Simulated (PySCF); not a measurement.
CH2Cl2, charge -1, doublet, at the geometry of the source list (a state made from the parent by changing its charge; the spin is typed, not shown lowest) (in this run its highest filled SCF level lies above zero, so its values depend strongly on the basis, on diffuse functions most of all); B97M-V/def2-SVP (PySCF).

Here is a job for PySCF.
```python
from pyscf import gto, scf, dft

mol = gto.M(
    atom='''
Cl   -1.449200    0.862500   -0.041200
C    -0.002200   -0.155500    0.009000
Cl    1.473300    0.819800   -0.055700
H    -0.005700   -0.711500    0.945800
H    -0.016200   -0.815300   -0.857800
''',
    basis='def2-svp',
    charge=-1,
    spin=1,
    verbose=4,
)

mf = dft.UKS(mol)
mf.xc = 'b97m_v'
mf.kernel()
```

### Question
Write the output that PySCF gives for this input, abridged.

### Answer

```
PySCF version 2.14.0

[INPUT] verbose = 4
[INPUT] num. atoms = 5
[INPUT] num. electrons = 43
[INPUT] charge = -1
[INPUT] spin (= nelec alpha-beta = 2S) = 1
[INPUT] symmetry False subgroup None
[INPUT] Mole.unit = angstrom
[INPUT] Symbol           X                Y                Z      unit          X                Y                Z       unit  Magmom
[INPUT]  1 Cl    -1.449200000000   0.862500000000  -0.041200000000 AA   -2.738591099720   1.629888782437  -0.077856716332 Bohr   0.0
[INPUT]  2 C     -0.002200000000  -0.155500000000   0.009000000000 AA   -0.004157397474  -0.293852412370   0.017007535121 Bohr   0.0
[INPUT]  3 Cl     1.473300000000   0.819800000000  -0.055700000000 AA    2.784133499322   1.549197476918  -0.105257745138 Bohr   0.0
[INPUT]  4 H     -0.005700000000  -0.711500000000   0.945800000000 AA   -0.010771438910  -1.344540137628   1.787302968614 Bohr   0.0
[INPUT]  5 H     -0.016200000000  -0.815300000000  -0.857800000000 AA   -0.030613563218  -1.540693709358  -1.621007069652 Bohr   0.0

nuclear repulsion = 134.732516689966
number of shells = 28
number of NR pGTOs = 110
number of NR cGTOs = 60
basis = def2-svp
ecp = {}

******** <class 'pyscf.dft.uks.UKS'> ********
method = UKS
initial guess = minao
damping factor = 0
level_shift factor = 0
DIIS = <class 'pyscf.scf.diis.CDIIS'>
diis_start_cycle = 1
diis_space = 8
diis_damp = 0
SCF conv_tol = 1e-09
SCF conv_tol_grad = None
SCF max_cycles = 50
direct_scf = True
direct_scf_tol = 1e-13
number electrons alpha = 22  beta = 21
XC library pyscf.dft.libxc version 7.1.2
    S. Lehtola, C. Steigemann, M. J. T. Oliveira, and M. A. L. Marques,  SoftwareX 7, 1–5 (2018)
XC functionals = b97m_v
    N. Mardirossian and M. Head-Gordon,  J. Chem. Phys. 142, 074111 (2015)
radial grids:
    Treutler-Ahlrichs [JCP 102, 346 (1995); DOI:10.1063/1.469408] (M4) radial grids

becke partition: Becke, JCP 88, 2547 (1988); DOI:10.1063/1.454033
pruning grids: <function nwchem_prune>
grids dens level: 3
symmetrized grids: False
atomic radii adjust function: <function treutler_atomic_radii_adjust>
** Following is NLC and NLC Grids **
NLC functional = b97m_v
radial grids:
    Treutler-Ahlrichs [JCP 102, 346 (1995); DOI:10.1063/1.469408] (M4) radial grids

becke partition: Becke, JCP 88, 2547 (1988); DOI:10.1063/1.454033
pruning grids: <function nwchem_prune>
grids dens level: 3
symmetrized grids: False
atomic radii adjust function: <function treutler_atomic_radii_adjust>
small_rho_cutoff = 0
Set gradient conv threshold to 3.16228e-05
tot grids = 71496
tot grids = 71496
init E= -959.249446631031

cycle= 1 E= -958.986911564029  delta_E= 0.263  |g|= 0.271  |ddm|= 4.43
cycle= 2 E= -958.949718682302  delta_E= 0.0372  |g|= 0.368  |ddm|= 10.5
cycle= 3 E= -959.03592082619  delta_E= -0.0862  |g|= 0.0566  |ddm|= 6.77
cycle= 4 E= -959.03733035583  delta_E= -0.00141  |g|= 0.0248  |ddm|= 0.736
cycle= 5 E= -959.037632106817  delta_E= -0.000302  |g|= 0.00766  |ddm|= 0.176
cycle= 6 E= -959.03766936362  delta_E= -3.73e-05  |g|= 0.00194  |ddm|= 0.0889
cycle= 7 E= -959.037671402902  delta_E= -2.04e-06  |g|= 0.000585  |ddm|= 0.00563
cycle= 8 E= -959.03767162872  delta_E= -2.26e-07  |g|= 6.99e-05  |ddm|= 0.00729
cycle= 9 E= -959.037671631448  delta_E= -2.73e-09  |g|= 1.84e-05  |ddm|= 8.95e-05
cycle= 10 E= -959.037671631647  delta_E= -1.99e-10  |g|= 5.09e-06  |ddm|= 9.83e-05
Extra cycle  E= -959.037671631637  delta_E= 1.02e-11  |g|= 6.58e-06  |ddm|= 0.000107
converged SCF energy = -959.037671631637  <S^2> = 0.75161713  2S+1 = 2.0016165
```
